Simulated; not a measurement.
# C₄H₁₂Si: a spread of methods and bases

How do the results and run time of C₄H₁₂Si respond when the settings are drawn wide?

Method: the settings change from run to run; program: unnamed code, Gaussian basis.

## (1) The molecule

The structure was relaxed beforehand with PBE0-D4 in a triple-zeta def2 set.

SMILES `CC(C)(C)[SiH3]`, 17 atoms, charge 0, spin multiplicity 1.

Atoms are counted from 1 here; the program's logs count them from 0.

Bond lengths: C1–C2 1.528 Å, C1–H6 1.094 Å, C1–H7 1.097 Å, C1–H8 1.094 Å, C2–C3 1.528 Å, C2–C4 1.528 Å, C2–Si5 1.892 Å, C3–H9 1.094 Å, C3–H10 1.094 Å, C3–H11 1.097 Å, C4–H12 1.094 Å, C4–H13 1.094 Å, C4–H14 1.097 Å, Si5–H15 1.490 Å, Si5–H16 1.490 Å, Si5–H17 1.490 Å. Angles: C2–C1–H6 111.8°, C2–C1–H7 110.1°, C2–C1–H8 111.8°, H6–C1–H7 107.5°, H6–C1–H8 107.9°, H7–C1–H8 107.5°, C1–C2–C3 109.8°, C1–C2–C4 109.8°, C1–C2–Si5 109.2°, C3–C2–C4 109.8°, C3–C2–Si5 109.2°, C4–C2–Si5 109.2°, C2–C3–H9 111.8°, C2–C3–H10 111.8°, C2–C3–H11 110.1°, H9–C3–H10 107.9°, H9–C3–H11 107.5°, H10–C3–H11 107.5° and more.

Coordinates:

```
C    -0.78138    0.40773   -1.29394
C     0.04951   -0.03017   -0.08884
C     1.42491    0.63322   -0.14097
C     0.20844   -1.54977   -0.09542
Si   -0.83418    0.49549    1.49955
H    -0.91299    1.49299   -1.32364
H    -0.28312    0.11025   -2.22438
H    -1.77406   -0.05116   -1.29107
H     2.04990    0.33930    0.70697
H     1.34985    1.72426   -0.14078
H     1.95160    0.33891   -1.05664
H    -0.75861   -2.05939   -0.06246
H     0.80176   -1.89973    0.75400
H     0.72012   -1.87191   -1.01024
H    -1.00342    1.97522    1.53512
H    -2.18102   -0.13636    1.57898
H    -0.04631    0.08092    2.69408
```

## (2) PBE0/def2-TZVP

This run has unrestricted orbitals, a point charge of -1.00 e beside it, D3(BJ) with three-body dispersion.

in.yaml reads:

```yaml
crystal:
  periodic: [false, false, false]
  atoms:
    - {symbol: C, position_ang: [-0.781381, 0.407727, -1.293943]}
    - {symbol: C, position_ang: [0.049513, -0.030171, -0.088838]}
    - {symbol: C, position_ang: [1.424910, 0.633218, -0.140970]}
    - {symbol: C, position_ang: [0.208444, -1.549768, -0.095419]}
    - {symbol: Si, position_ang: [-0.834177, 0.495485, 1.499550]}
    - {symbol: H, position_ang: [-0.912994, 1.492987, -1.323640]}
    - {symbol: H, position_ang: [-0.283120, 0.110246, -2.224384]}
    - {symbol: H, position_ang: [-1.774061, -0.051156, -1.291069]}
    - {symbol: H, position_ang: [2.049905, 0.339300, 0.706967]}
    - {symbol: H, position_ang: [1.349849, 1.724258, -0.140785]}
    - {symbol: H, position_ang: [1.951603, 0.338911, -1.056642]}
    - {symbol: H, position_ang: [-0.758613, -2.059388, -0.062461]}
    - {symbol: H, position_ang: [0.801764, -1.899725, 0.753997]}
    - {symbol: H, position_ang: [0.720116, -1.871908, -1.010240]}
    - {symbol: H, position_ang: [-1.003424, 1.975220, 1.535121]}
    - {symbol: H, position_ang: [-2.181025, -0.136356, 1.578977]}
    - {symbol: H, position_ang: [-0.046311, 0.080919, 2.694082]}
basis:
  gaussian: {orbitals: def2-TZVP, point_charges: [{charge: -1.00, position_ang: [5.393, 0.597, -0.113]}]}
magnetization: {spin_polarized: true, initial_magnetization: 0}
hamiltonian: {xc: {name: PBE0}, dispersion: d3bjatm}
output: {forces: true}
```

Command:

```sh
dft run in.yaml --threads 4 --pin off --events-out ev --progress --plain --max-ram 11315MiB
```

The program printed, shortened:

```text
Functional definition: PBE0
  name "PBE0"
  cite "Adamo & Barone, J. Chem. Phys. 110, 6158 (1999) doi:10.1063/1.478522"
  cite "Perdew, Burke & Ernzerhof, Phys. Rev. Lett. 77, 3865 (1996) doi:10.1103/PhysRevLett.77.3865"
  parent pbe
[...]
1516 factors; their error is unknown
[...]
mean field -12214.73778745 eV, -448.8833342421 hartree, gradient 2.8e-5 eV, S^2 0.000000; 0 other end points of the search recorded, 0 dependent functions left out
[...]
reference -12214.73782506 eV, -448.8833356244 hartree; 25, 25 occupied and 208, 208 virtual orbitals, 1516 factors
Total energy: -12215.09297917 eV, -448.8963872970 hartree
Atom 0 at    -0.781381     0.407727    -1.293943 Å, force    -0.048432    -0.046528     0.015290 eV/Å
Atom 1 at     0.049513    -0.030171    -0.088838 Å, force    -0.041866     0.059048    -0.017590 eV/Å
Atom 2 at     1.424910     0.633218    -0.140970 Å, force    -0.009097    -0.058008     0.070601 eV/Å
Atom 3 at     0.208444    -1.549768    -0.095419 Å, force    -0.034278    -0.020047     0.006551 eV/Å
Atom 4 at    -0.834177     0.495485     1.499550 Å, force     0.291216    -0.044980    -0.182426 eV/Å
Atom 5 at    -0.912994     1.492987    -1.323640 Å, force     0.022893     0.010028     0.005677 eV/Å
Atom 6 at    -0.283120     0.110246    -2.224384 Å, force     0.028739     0.008852     0.016840 eV/Å
Atom 7 at    -1.774061    -0.051156    -1.291069 Å, force    -0.062083    -0.020065    -0.014745 eV/Å
Atom 8 at     2.049905     0.339300     0.706967 Å, force     0.105980     0.047601    -0.161158 eV/Å
Atom 9 at     1.349849     1.724258    -0.140785 Å, force     0.006954    -0.009157     0.001731 eV/Å
Atom 10 at     1.951603     0.338911    -1.056642 Å, force     0.072908     0.028450     0.147487 eV/Å
Atom 11 at    -0.758613    -2.059388    -0.062461 Å, force    -0.065587    -0.026387     0.000148 eV/Å
Atom 12 at     0.801764    -1.899725     0.753997 Å, force     0.028181     0.031981    -0.036860 eV/Å
Atom 13 at     0.720116    -1.871908    -1.010240 Å, force     0.029921     0.031222     0.032643 eV/Å
Atom 14 at    -1.003424     1.975220     1.535121 Å, force    -0.062573     0.019945     0.033387 eV/Å
Atom 15 at    -2.181025    -0.136356     1.578977 Å, force    -0.099873    -0.004092     0.047823 eV/Å
Atom 16 at    -0.046311     0.080919     2.694082 Å, force    -0.063276     0.005891     0.034444 eV/Å
Dipole moment:     0.442947    -0.021023    -0.175156 e Å
```

Wall time 8 s (4 threads of Arm Neoverse V1, shared host); peak memory 0.83 GiB.

Largest force 0.347 eV/Å, dipole 2.29 D, ⟨S²⟩ 0.000.

## (3) revPBE/x2c-TZVPPall

Set apart from the defaults: D3(BJ) dispersion.

Edit in.yaml of step 2 so:

```diff
@@ -21,5 +21,3 @@
 basis:
-  gaussian: {orbitals: def2-TZVP, point_charges: [{charge: -1.00, position_ang: [5.393, 0.597, -0.113]}]}
-magnetization: {spin_polarized: true, initial_magnetization: 0}
-hamiltonian: {xc: {name: PBE0}, dispersion: d3bjatm}
-output: {forces: true}
+  gaussian: {orbitals: x2c-TZVPPall}
+hamiltonian: {xc: {name: revPBE}, dispersion: d3bj}
```

The command is unchanged.

The program printed:

```text
Functional definition: revPBE
  name "revPBE"
  cite "Zhang & Yang, Phys. Rev. Lett. 80, 890 (1998) doi:10.1103/PhysRevLett.80.890"
  cite "Perdew, Burke & Ernzerhof, Phys. Rev. Lett. 77, 3865 (1996) doi:10.1103/PhysRevLett.77.3865"
  parameter kappa = 1.245
  parameter beta = 0.06672455060314922
  exchange = pbe_x(kappa = kappa, mu = beta*pi^2/3)
  correlation = pbe_c(beta = beta)
1730 factors; their error is unknown
mean field evaluation 1: about -12220.2359 eV, gradient 8.7e1 eV
mean field evaluation 2: about -12168.8169 eV, gradient 1.6e2 eV
mean field evaluation 4: about -12238.1546 eV, gradient 1.5e1 eV
mean field evaluation 8: about -12238.6198 eV, gradient 3.1e-1 eV
mean field evaluation 16: about -12238.5722 eV, gradient 3.0e-4 eV
mean field -12238.57218688 eV, -449.7592322656 hartree, gradient 6.9e-5 eV, S^2 0.000000; 0 other end points of the search recorded, 0 dependent functions left out
reference -12238.57225100 eV, -449.7592346221 hartree; 25, 25 occupied and 309, 309 virtual orbitals, 1730 factors
Total energy: -12239.59445452 eV, -449.7967999084 hartree
Relativity: scalar
```

Run time: 4 s. Hardware: 4 threads of Arm Neoverse V1, shared host; peak memory 0.53 GiB.

## (4) wB97X-V/ANO-RCC-VTZP

Options: multiplicity 3.

Edit in.yaml of step 3 so:

```diff
@@ -21,3 +21,4 @@
 basis:
-  gaussian: {orbitals: x2c-TZVPPall}
-hamiltonian: {xc: {name: revPBE}, dispersion: d3bj}
+  gaussian: {orbitals: ANO-RCC-VTZP}
+magnetization: {spin_polarized: true, initial_magnetization: 2}
+hamiltonian: {xc: {name: wB97X-V}}
```

The command is unchanged.

The program printed, shortened:

```text
Functional definition: wB97X-V
  name "wB97X-V"
  cite "Mardirossian & Head-Gordon, Phys. Chem. Chem. Phys. 16, 9904 (2014) doi:10.1039/C3CP54374A"
  cite "Becke, J. Chem. Phys. 107, 8554 (1997) doi:10.1063/1.475007"
  cite "Vydrov & Van Voorhis, J. Chem. Phys. 133, 244103 (2010) doi:10.1063/1.3521275"
[...]
      + integral(e_c_pw_opposite_spin*poly(b97_u_opposite, cos0, cos1)) + vv10(b, c)
1906 factors; their error is unknown
625 factors; integrals over basis functions are off by at most 3.0e-6 eV
[...]
mean field -12232.32786502 eV, -449.5297576700 hartree, gradient 8.2e-6 eV, S^2 2.004188; 6 other end points of the search recorded, 0 dependent functions left out
reference -12232.32786954 eV, -449.5297578359 hartree; 26, 24 occupied and 296, 298 virtual orbitals, 1906 factors
Total energy: -12232.32786954 eV, -449.5297578359 hartree
Relativity: scalar
```

Run time: 2.7 min. Hardware: 4 threads of Arm Neoverse V1, shared host; peak memory 3.1 GiB.

⟨S²⟩ 2.004.

## (5) CAM-B3LYP/def2-mTZVPP

This run has D4 dispersion.

Edit in.yaml of step 4 so:

```diff
@@ -21,4 +21,3 @@
 basis:
-  gaussian: {orbitals: ANO-RCC-VTZP}
-magnetization: {spin_polarized: true, initial_magnetization: 2}
-hamiltonian: {xc: {name: wB97X-V}}
+  gaussian: {orbitals: def2-mTZVPP}
+hamiltonian: {xc: {name: CAM-B3LYP}, dispersion: d4}
```

Launched as before.

The program printed, shortened:

```text
Functional definition: CAM-B3LYP
  name "CAM-B3LYP"
  cite "Yanai, Tew & Handy, Chem. Phys. Lett. 393, 51 (2004) doi:10.1016/j.cplett.2004.06.011"
  cite "Iikura, Tsuneda, Yanai & Hirao, J. Chem. Phys. 115, 3540 (2001) doi:10.1063/1.1383587"
  cite "Becke, Phys. Rev. A 38, 3098 (1988) doi:10.1103/PhysRevA.38.3098"
  cite "Lee, Yang & Parr, Phys. Rev. B 37, 785 (1988) doi:10.1103/PhysRevB.37.785"
  cite "Vosko, Wilk & Nusair, Can. J. Phys. 58, 1200 (1980) doi:10.1139/p80-159"
[...]
  # Exact exchange under (alpha + beta erf(omega r))/r, Becke's under what is left of 1/r.
[...]
1676 factors; their error is unknown
500 factors; integrals over basis functions are off by at most 7.4e-6 eV
[...]
mean field -12220.56913132 eV, -449.0976321766 hartree, gradient 1.6e-5 eV, S^2 0.000000; 0 other end points of the search recorded, 0 dependent functions left out
reference -12220.56927918 eV, -449.0976376106 hartree; 25, 25 occupied and 138, 138 virtual orbitals, 1676 factors
Total energy: -12220.89895244 eV, -449.1097528792 hartree
```

Wall time 2.3 s (4 threads of Arm Neoverse V1, shared host); peak memory 0.38 GiB.

[end of part 1 of 2]
